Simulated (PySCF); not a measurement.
# CHFO (formyl fluoride): TPSS/def2-TZVPP

What is the vertical singlet–triplet gap of CHFO (formyl fluoride) at TPSS/def2-TZVPP? The job is set up through a Python script.

The results are computed with PySCF 2.14.0.

1 further run of the same task is left out (set aside as unsound or not needed).

**What was measured.**

NIST CCCBDB quotes, for the gas: dipole moment 2.02 D.

How close the calculation comes is told below.

## (1) Starting point

CHFO has 4 atoms, charge 0, and is taken as a singlet. As SMILES, `O=CF`. Geometry: relaxed at PBE0-D4/def2-TZVP.

Bond lengths: O1–C2 1.174 Å, C2–F3 1.336 Å, C2–H4 1.097 Å. Angles: O1–C2–F3 122.9°, O1–C2–H4 127.8°, F3–C2–H4 109.3°.

## (2) A single-point energy at TPSS/def2-TZVPP

Input file run.py:

```python
from pyscf import gto, dft

mol = gto.Mole()
mol.atom = [
    ('O', (-0.889340, 0.201180, 0.827740)),
    ('C', (-0.046400, 0.067520, 0.021620)),
    ('F', (0.585200, -1.091810, -0.181820)),
    ('H', (0.350540, 0.823120, -0.667550)),
]
mol.max_memory = 1860
mol.verbose = 3
mol.basis = 'def2-tzvpp'
mol.spin = 0
mol.build()

mf = dft.RKS(mol)
mf.xc = 'tpss'
mf.grids.level = 5
mf.conv_tol = 1e-10
mf.kernel()
if not mf.converged:
    mf = mf.newton().run(mf.mo_coeff, mf.mo_occ)

e_final = mf.e_tot
print('E = %.10f Eh' % e_final)
```

Run with:

```
$ OMP_NUM_THREADS=1 python run.py
```

Log:

```text
converged SCF energy = -213.887556663078
E = -213.8875566631 Eh
```

It took 27 s on 1 thread of Arm Neoverse V1, shared host; peak memory 0.59 GiB.

## (3) The triplet, same level

Input file start.xyz:

```xyz
4

O     -0.889340     0.201180     0.827740
C     -0.046400     0.067520     0.021620
F      0.585200    -1.091810    -0.181820
H      0.350540     0.823120    -0.667550
```

Input file run.py:

```python
from pyscf import gto, dft

molecule = gto.Mole()
molecule.atom = 'start.xyz'
molecule.spin = 2
molecule.verbose = 3
molecule.max_memory = 1860
molecule.basis = 'def2-tzvpp'
molecule.charge = 0
molecule.build()

mf = dft.UKS(molecule, xc='tpss')
mf.grids.level = 5
mf.conv_tol = 1e-10
mf.kernel()
if not mf.converged:
    mf = mf.newton().run(mf.mo_coeff, mf.mo_occ)

e_tot = mf.e_tot
print('Final energy', e_tot)
```

Run with:

```
$ OMP_NUM_THREADS=1 python run.py
```

Log:

```text
WARN: HOMO -0.0928404756348833 >= LUMO -0.376395374642239

WARN: HOMO -0.0552438348968529 >= LUMO -0.184455245547966

WARN: HOMO -0.0892518012350081 >= LUMO -0.283458702324189

WARN: HOMO -0.0986313758954687 >= LUMO -0.276441053307433

WARN: HOMO -0.099813969779845 >= LUMO -0.277915178458606

WARN: HOMO -0.0956814993780917 >= LUMO -0.273705833728403

WARN: HOMO -0.0971383425265593 >= LUMO -0.274494026891162

WARN: HOMO -0.0970835382458439 >= LUMO -0.274389342467231

WARN: HOMO -0.097112379898693 >= LUMO -0.274416731827813

WARN: HOMO -0.0971117347909285 >= LUMO -0.274420690135457

WARN: HOMO -0.0971113300818232 >= LUMO -0.27442077678413

WARN: HOMO -0.0971118942035041 >= LUMO -0.274421070039878

WARN: HOMO -0.0971116728190466 >= LUMO -0.274421085555453

converged SCF energy = -213.689272560949  <S^2> = 2.0049139  2S+1 = 3.0032741
Final energy -213.68927256094867
```

Wall time 98 s (1 thread of Arm Neoverse V1, shared host); peak memory 0.61 GiB.

## (4) What came out

Level: TPSS/def2-TZVPP.

```
                                        quantity          value
                           singlet: total energy  -213.88756 Eh
                          singlet: dipole moment         1.99 D
                            singlet: HOMO energy       -7.88 eV
                            singlet: LUMO energy       -1.90 eV
                          singlet: HOMO–LUMO gap        5.98 eV
                           triplet: total energy  -213.68927 Eh
                          triplet: dipole moment         1.13 D
     triplet: HOMO energy (highest over α and β)       -2.64 eV
                                   triplet: ⟨S²⟩          2.005
vertical energy of the triplet above the singlet       5.396 eV
```

At this shape the triplet lies 5.40 eV (124 kcal/mol) above the singlet. At TPSS/def2-TZVPP: Experiment gives 2.02 D for the dipole moment (NIST CCCBDB), so the computed value is 0.03 D (1.7 %) too low.
